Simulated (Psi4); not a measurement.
# C3H6S (propylene sulfide): wB97X-V/6-31G(d) (spherical functions)

What is the vertical ionisation energy of C3H6S (propylene sulfide) at wB97X-V/6-31G* (spherical functions)? 

Program for the calculation: Psi4 1.11.

3 further runs of the same task are left out: 3 set aside as unsound or not needed.

**Measured values to compare with.**

NIST CCCBDB quotes, for the gas: dipole moment 1.95 D.

The results are compared with them further down.

## Step 1: The system as given

C3H6S has 10 atoms, charge 0, and is taken as a singlet. As SMILES, `CC1CS1`. Geometry: relaxed at PBE0-D4/def2-TZVP.

Bond lengths: C1–C2 1.500 Å, C2–C3 1.478 Å, C2–S4 1.812 Å, C3–S4 1.804 Å, C1–H5 1.092 Å, C1–H6 1.092 Å, C1–H7 1.095 Å, C2–H8 1.087 Å, C3–H9 1.085 Å, C3–H10 1.084 Å. Some angles: C1–C2–C3 120.3°, C1–C2–S4 118.6°, C3–C2–S4 65.6°, C2–C3–S4 66.2°, C2–S4–C3 48.2°, C1–C2–H8 115.2°, C3–C2–H8 115.5°, S4–C2–H8 112.5°, C2–C1–H5 111.2°, C2–C1–H6 110.6°.

## Step 2: The energy at wB97X-V/6-31G(d) (spherical functions)

The input, input.inp:

```
memory 2.2 GB

molecule system {
  C     -0.771860     0.975470     0.157190
  C      0.084710    -0.040410    -0.537730
  C      0.907840    -0.984260     0.246900
  S     -0.485520    -1.759240    -0.597550
  H     -1.605710     1.286790    -0.474650
  H     -1.181030     0.564280     1.081900
  H     -0.181470     1.864830     0.400890
  H      0.518080     0.286930    -1.478850
  H      0.825740    -0.939040     1.328110
  H      1.889220    -1.255360    -0.126220
  units angstrom
  symmetry c1
}

set {
  basis 6-31G*
  puream true
  e_convergence 1e-09
  d_convergence 1e-08
  scf_type pk
  dft_radial_points 99
  dft_spherical_points 590
}

energy("wb97x-v")
```

Run with:

```bash
$ psi4 -i input.inp -o input.out -n 1
```

input.out, shortened:

```text
[...]
  Running in c1 symmetry.
[...]
  Nuclear repulsion =  161.000948939061118
[...]
  Multiplicity = 1
[...]
  Nalpha       = 20
  Nbeta        = 20
[...]
    Number of basis functions: 72
[...]
   @RKS iter   1:  -515.90142351090299   -3.09275e-01   5.33059e-03 DIIS/ADIIS
[...]
   @RKS iter  12:  -515.98723667059551   -6.36646e-12   7.63731e-09 DIIS
[...]
    Orbital Energies [Eh]
    ---------------------
    Doubly Occupied:
       1A    -88.841762     2A    -10.323800     3A    -10.313758
       4A    -10.276587     5A     -8.023434     6A     -5.980299
       7A     -5.976973     8A     -5.968551     9A     -1.010451
      10A     -0.857284    11A     -0.741073    12A     -0.703949
      13A     -0.605732    14A     -0.554167    15A     -0.530926
      16A     -0.500795    17A     -0.475567    18A     -0.411251
      19A     -0.396514    20A     -0.321530
[...]
  @RKS Final Energy:  -515.98723667059551
   => Energetics <=
    Nuclear Repulsion Energy =            161.0009489390611179
    One-Electron Energy =               -1026.8776187939133706
    Two-Electron Energy =                 381.6660943479775483
    DFT Exchange-Correlation Energy =     -31.9346563113169637
    Empirical Dispersion Energy =           0.0000000000000000
    VV10 Nonlocal Energy =                  0.1579951475961557
    Total Energy =                       -515.9872366705955073
[...]
 Multipole Moments:
 ------------------------------------------------------------------------------------
     Multipole            Electronic (a.u.)      Nuclear  (a.u.)        Total (a.u.)
 ------------------------------------------------------------------------------------
 L = 1.  Multiply by 2.5417464519 to convert [e a0] to [Debye]
 Dipole X            :         -0.7440486            1.1980457            0.4539971
 Dipole Y            :         -5.1270226            5.8491614            0.7221388
 Dipole Z            :         -1.9576288            2.1944892            0.2368605
 Magnitude           :                                                    0.8852687
[...]
```

It took 2.1 min on 1 thread of Intel Xeon 6975P-C (Granite Rapids), shared host; peak memory 1.4 GiB.

## Step 3: The doublet cation, same level

The input, c3h6s.json:

```json
{
 "schema_name": "qcschema_input",
 "schema_version": 1,
 "molecule": {
  "schema_name": "qcschema_molecule",
  "schema_version": 2,
  "symbols": ["C", "C", "C", "S", "H", "H", "H", "H", "H", "H"],
  "geometry": [-1.45860401, 1.84337114, 0.29704605, 0.1600787, -0.07636383, -1.01616243, 1.71556896, -1.85998184, 0.46657338, -0.91749983, -3.32448179, -1.12920585, -3.03435214, 2.43168068, -0.89695851, -2.23182324, 1.06633466, 2.04449469, -0.3429286, 3.52401797, 0.75757231, 0.97902931, 0.54221912, -2.79462148, 1.56042245, -1.77452842, 2.50976416, 3.57010839, -2.37228659, -0.23852123],
  "molecular_charge": 1,
  "molecular_multiplicity": 2,
  "fix_symmetry": "c1",
  "fix_com": true,
  "fix_orientation": true
 },
 "driver": "energy",
 "model": {
  "method": "wb97x-v",
  "basis": "6-31G*"
 },
 "keywords": {
  "reference": "uks",
  "puream": true,
  "e_convergence": 1e-09,
  "d_convergence": 1e-08,
  "scf_type": "pk",
  "dft_radial_points": 99,
  "dft_spherical_points": 590,
  "maxiter": 100
 }
}
```

Run with:

```bash
$ psi4 --qcschema c3h6s.json -n 1 --memory 2200MB
```

stdout, shortened:

```text
[...]
  Running in c1 symmetry.
[...]
  Nuclear repulsion =  161.000948948537257
[...]
  Multiplicity = 2
[...]
  Nalpha       = 20
  Nbeta        = 19
[...]
    Number of basis functions: 72
[...]
   @UKS iter   1:  -515.57192171920326    2.02264e-02   5.44452e-03 DIIS/ADIIS
[...]
   @UKS iter  17:  -515.66345485066586   -3.06954e-12   7.34660e-09 DIIS
[...]
   @S^2 Observed:                7.536889907E-01
[...]
    Orbital Energies [Eh]
    ---------------------
    Alpha Occupied:
       1A    -89.183229     2A    -10.561672     3A    -10.552593
       4A    -10.468368     5A     -8.361207     6A     -6.321529
       7A     -6.313286     8A     -6.309274     9A     -1.282148
      10A     -1.075562    11A     -1.009172    12A     -0.935611
      13A     -0.845838    14A     -0.792268    15A     -0.736808
      16A     -0.717307    17A     -0.693666    18A     -0.664380
      19A     -0.652388    20A     -0.639004
    Alpha Virtual:
      21A     -0.143985    22A     -0.092203    23A     -0.005925
      24A      0.014906    25A      0.042673    26A      0.067924
[...]
  @UKS Final Energy:  -515.66345485066586
   => Energetics <=
    Nuclear Repulsion Energy =            161.0009489485372569
    One-Electron Energy =               -1016.4933702596108560
    Two-Electron Energy =                 371.4557880884607357
    DFT Exchange-Correlation Energy =     -31.7824635302951108
    Empirical Dispersion Energy =           0.0000000000000000
    VV10 Nonlocal Energy =                  0.1556419022420688
    Total Energy =                       -515.6634548506658575
[...]
 Multipole Moments:
 ------------------------------------------------------------------------------------
     Multipole            Electronic (a.u.)      Nuclear  (a.u.)        Total (a.u.)
 ------------------------------------------------------------------------------------
 L = 1.  Multiply by 2.5417464519 to convert [e a0] to [Debye]
 Dipole X            :         11.7956041          -11.6772792            0.1183249
 Dipole Y            :         48.9429612          -50.3321184           -1.3891572
 Dipole Z            :         17.7234369          -18.2008217           -0.4773847
 Magnitude           :                                                    1.4736535
[...]
```

The result, in JSON:

```text
{
 "driver": "energy",
 "model": {
  "method": "wb97x-v",
  "basis": "6-31G*"
 },
 "success": true,
 "return_result": -515.6634548506659,
 "properties": {
  "calcinfo_nbasis": 72,
  "calcinfo_nmo": 72,
  "calcinfo_nalpha": 20,
  "calcinfo_nbeta": 19,
  "calcinfo_natom": 10,
  "nuclear_repulsion_energy": 161.00094894853726,
  "return_energy": -515.6634548506659,
  "scf_one_electron_energy": -1016.4933702596109,
  "scf_two_electron_energy": 371.45578808846074,
  "scf_vv10_energy": 0.1556419022420688,
  "scf_xc_energy": -31.78246353029511,
  "scf_dipole_moment": [0.11832488807282537, -1.3891571779095173, -0.4773847231485995],
  "scf_total_energy": -515.6634548506659,
  "scf_iterations": 17
 }
}
```

Wall time 3.2 min (1 thread of Intel Xeon 6975P-C (Granite Rapids), shared host); peak memory 1.3 GiB.

## Step 4: Results

Level: wB97X-V/6-31G* (spherical functions).

```
                                          quantity          value
                       singlet C3H6S: total energy  -515.98724 Eh
                      singlet C3H6S: dipole moment         2.25 D
                        singlet C3H6S: HOMO energy       -8.75 eV
                        singlet C3H6S: LUMO energy        2.90 eV
                      singlet C3H6S: HOMO–LUMO gap       11.65 eV
                      doublet cation: total energy  -515.66345 Eh
doublet cation: HOMO energy (highest over α and β)      -17.32 eV
 doublet cation: LUMO energy (lowest over α and β)       -8.86 eV
                              doublet cation: ⟨S²⟩          0.754
vertical ionisation energy (to the doublet cation)       8.811 eV
```

**Reading.** The vertical ionisation energy comes to 8.81 eV (850 kJ/mol). The negative HOMO energy of the first species, 8.75 eV, lies 0.06 eV below that difference. At wB97X-V/6-31G*: The measured dipole moment is 1.95 D (NIST CCCBDB); the computed value is 0.30 D (15 %) too high.
